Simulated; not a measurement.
A calculation on chalcopyrite ZnSiP2 returned lattice constant a 5.363 Å, lattice parameter c 10.442 Å, cohesive energy 3.79 eV/atom, band gap 1.49 eV.

For reference: lattice constant a 5.399 Å (measured, 293 K, no zero-point or thermal correction; as tabulated in Martinez et al. (2015), arXiv:1506.05371); lattice parameter c 10.450 Å (measured, 293 K, not corrected to a static lattice; as tabulated in Martinez et al. (2015), arXiv:1506.05371); band gap 2.1 eV (measured, temperature not stated, not corrected to a static lattice, single crystal, optical, our sources range from 2.07 to 2.30; as tabulated in Martinez et al. (2015), arXiv:1506.05371).

**Question.** Which level of theory produced these numbers?
(A) r²SCAN+rVV10
(B) PBEsol-D3(BJ)
(C) RPBE
(D) HSE06

**Answer.** A, r²SCAN+rVV10

The others give: HSE06 5.402 Å, 10.466 Å, 3.50 eV/atom, 2.01 eV; PBEsol-D3(BJ) 5.305 Å, 10.353 Å, 4.20 eV/atom, 1.10 eV; RPBE 5.468 Å, 10.613 Å, 3.13 eV/atom, 1.49 eV.

Unless a cell is named, each level is at its own relaxed cell (HSE06 19.09, PBEsol-D3(BJ) 18.21, r²SCAN+rVV10 18.77, RPBE 19.83 Å³/atom).

Density-functional gaps are differences of (generalised) Kohn–Sham levels.

The program's density-functional and Hartree–Fock values are scalar-relativistic unless marked +SOC, with PAW data made under PBE.
